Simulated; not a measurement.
**Chalcopyrite CuGaS₂**

The numbers are results of PBEsol (plane waves, PAW), not measurements.

Run with plane-wave cutoff 520 eV, 10×10×10 k mesh, Fermi–Dirac smearing 0.01 eV, no spin polarisation, scalar-relativistic PAW data made under PBE.

Cell: measured lattice: a = 5.351 Å, b = 5.351 Å, c = 10.478 Å, α = 90.00°, β = 90.00°, γ = 90.00°.

- band gap = 0.67 eV (direct)

Measured, for comparison: band gap 2.5 eV (temperature not stated, no zero-point or thermal correction, direct or pseudo-direct at Γ; as tabulated in Ghosh et al. (2024), arXiv:2401.16805).

Note: cell and atoms aren't relaxed at this level (pressure -2.2 GPa).

Spin–orbit coupling is not included.

The result took very roughly 3.0 core-minutes.
